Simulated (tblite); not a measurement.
# GFN1-xTB run of C3H6S (SMILES CC1CS1)

We compute energy and gradient of C3H6S. 

Program for the calculation: tblite 0.8.0.

15 further runs of the same task are left out: 15 set aside as unsound or not needed.

### 1 The system as given

C3H6S: 10 atoms, total charge 0, spin state singlet. SMILES: `CC1CS1`. Geometry: relaxed at PBE0-D4/def2-TZVP.

Bond lengths: C1–C2 1.500 Å, C2–C3 1.478 Å, C2–S4 1.812 Å, C3–S4 1.804 Å, C1–H5 1.092 Å, C1–H6 1.092 Å, C1–H7 1.095 Å, C2–H8 1.087 Å, C3–H9 1.085 Å, C3–H10 1.084 Å. Some angles: C1–C2–C3 120.3°, C1–C2–S4 118.6°, C3–C2–S4 65.6°, C2–C3–S4 66.2°, C2–S4–C3 48.2°, C1–C2–H8 115.2°, C3–C2–H8 115.5°, S4–C2–H8 112.5°, C2–C1–H5 111.2°, C2–C1–H6 110.6°.

### 2 Energy and gradient at GFN1-xTB

File job.py:

```python
import json
import numpy as np
from tblite.interface import Calculator

symbols = ["C", "C", "C", "S", "H", "H", "H", "H", "H", "H"]
numbers = np.array([6, 6, 6, 16, 1, 1, 1, 1, 1, 1])
positions = np.array([  # bohr
    [-1.458604, 1.843371, 0.297046],
    [0.160079, -0.076364, -1.016162],
    [1.715569, -1.859982, 0.466573],
    [-0.917500, -3.324482, -1.129206],
    [-3.034352, 2.431681, -0.896959],
    [-2.231823, 1.066335, 2.044495],
    [-0.342929, 3.524018, 0.757572],
    [0.979029, 0.542219, -2.794621],
    [1.560422, -1.774528, 2.509764],
    [3.570108, -2.372287, -0.238521],
])

xtb = Calculator("GFN1-xTB", numbers, positions, charge=0, uhf=0)
xtb.set("verbosity", 0)
xtb.set("accuracy", 0.1)
result = xtb.singlepoint()

print(f"Total energy: {result.get('energy') * 27.211386:.8f} eV")
eps = np.atleast_2d(result.get("orbital-energies")) * 27.211386
occ = np.atleast_2d(result.get("orbital-occupations"))
filled = occ.sum(axis=0) if eps.shape[0] == 1 else occ[0]
homo = np.nonzero(filled > 0.5)[0].max()
print("  MO   occupation   energy/eV")
for i in range(max(0, homo - 4), min(eps.shape[1], homo + 5)):
    print(f"{i + 1:4d} {filled[i]:10.4f} {eps[0, i]:12.4f}")
mu = result.get("dipole") * 2.541746
print(f"dipole: {np.linalg.norm(mu):.4f} D, components " + " ".join(f"{c:.4f}" for c in mu))
q = result.get("charges")
g = result.get("gradient")
print("atom     charge      dE/dx        dE/dy        dE/dz   (Eh/bohr)")
for i, s in enumerate(symbols):
    print(f"{s:<2}{i + 1:<3} {q[i]:9.4f} {g[i, 0]:12.7f} {g[i, 1]:12.7f} {g[i, 2]:12.7f}")
print(f"gradient norm {np.linalg.norm(g):.6f} Eh/bohr")
out = {k: np.asarray(result.get(k)).tolist() for k in ("energy", "gradient", "charges", "dipole", "orbital-energies", "orbital-occupations")}
out.update(symbols=symbols, positions=(positions * 0.529177210903).tolist())
json.dump(out, open("results.json", "w"))
```

Started as:

```bash
$ python job.py
```

**Question.** What will come out? Wanted: total energy; dipole moment; HOMO energy; LUMO energy; HOMO–LUMO gap; largest force on an atom.

Answer, from the run:

Level: GFN1-xTB.

| quantity | value |
| --- | --- |
| total energy | -13.24857 Eh |
| dipole moment | 1.66 D |
| HOMO energy | -10.55 eV |
| LUMO energy | -5.89 eV |
| HOMO–LUMO gap | 4.66 eV |
| largest force on an atom | 0.471 eV/Å |

Mulliken charges run from -0.15 on S4 to +0.05 on C2. The largest force is 0.47 eV/Å: the shape isn't a stationary point for this species at this level. Experiment gives 1.95 D for the dipole moment (NIST CCCBDB), so the computed value is 0.29 D (15 %) too low.

**Sources of the measured values.**

From NIST CCCBDB, for the gas: dipole moment 1.95 D.

Run time: the tblite run behind this (10 atoms in its input) took 0.18 s of wall time on one thread of Intel Xeon Platinum 8259CL (Skylake/Cascade Lake). The host was shared with other jobs.
